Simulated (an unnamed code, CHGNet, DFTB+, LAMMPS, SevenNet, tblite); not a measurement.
# Ladder of methods for the elastic constant C11 of 2H MoS2

Reference value: 238 GPa (measured, temperature not stated, no zero-point or thermal correction; as tabulated in Guerrero et al. (2021), arXiv:2010.02198).

```json
[
 {"level (code)": "REBO MoS.rebomos (LAMMPS)", "value (GPa)": "255", "cell (Å³/atom)": "17.62", "difference (%)": "+7.1"},
 {"level (code)": "DFTB cp2k-nonscc (DFTB+)", "value (GPa)": "237", "cell (Å³/atom)": "20.46", "difference (%)": "-0.4"},
 {"level (code)": "GFN1-xTB (tblite)", "value (GPa)": "151", "cell (Å³/atom)": "18.16", "difference (%)": "-37"},
 {"level (code)": "CHGNet 0.3.0 (CHGNet)", "value (GPa)": "131", "cell (Å³/atom)": "25.86", "difference (%)": "-45"},
 {"level (code)": "SevenNet-l3i5 (SevenNet)", "value (GPa)": "155", "cell (Å³/atom)": "21.52", "difference (%)": "-35"},
 {"level (code)": "LDA (unnamed code)", "value (GPa)": "243", "cell (Å³/atom)": "16.99", "difference (%)": "+2.1"},
 {"level (code)": "PBEsol (unnamed code)", "value (GPa)": "225", "cell (Å³/atom)": "17.92", "difference (%)": "-5.5"},
 {"level (code)": "r²SCAN (unnamed code)", "value (GPa)": "217", "cell (Å³/atom)": "19.02", "difference (%)": "-8.8"}
]
```

Leaving aside REBO MoS.rebomos, which can be fitted to such values or carry a doubt: The reference's temperature isn't stated, so close values are not ranked against it. Off by more than 25 % (a bound picked here): GFN1-xTB (-37 %), CHGNet 0.3.0 (-45 %), SevenNet-l3i5 (-35 %).

The measured value isn't corrected to a static lattice, so vibrations enter the comparison. A static lattice is as a rule stiffer than a warm one, by over a tenth in soft solids.  DFTB cp2k-nonscc: this tight-binding set is not self-consistent in the charges. GFN1-xTB: the method was fitted mainly to molecules. GFN1-xTB: the run uses a supercell at the zone centre in place of a k mesh. DFTB cp2k-nonscc, LDA, PBEsol, r²SCAN: the cell comes from a level without a dispersion term, which matters for the spacing of the layers. CHGNet 0.3.0 and SevenNet-l3i5 were trained on PBE and PBE+U data, which also lack dispersion, and their layers sit too far apart. C11 is a stiffness per volume, so a wider gap between the layers lowers it even where the layers themselves are as stiff: part of these two levels' shortfall comes from the cell, and DFTB's close value also rests on a large cell. Each level is taken at its own relaxed cell. Cutoffs differ between the levels. The unnamed code's density-functional and Hartree–Fock values are scalar-relativistic unless marked +SOC, with PAW data made under PBE.

Empirical potentials (REBO MoS.rebomos) are fitted to chosen data, which need not cover the solid at hand: agreement can be built in, and what lay outside the fit can be far off. Machine-learned potentials (CHGNet 0.3.0, SevenNet-l3i5) are trained on DFT data, which may include these solids.

Differences are worked out from the printed values.

The unnamed code is a program for electronic structure.
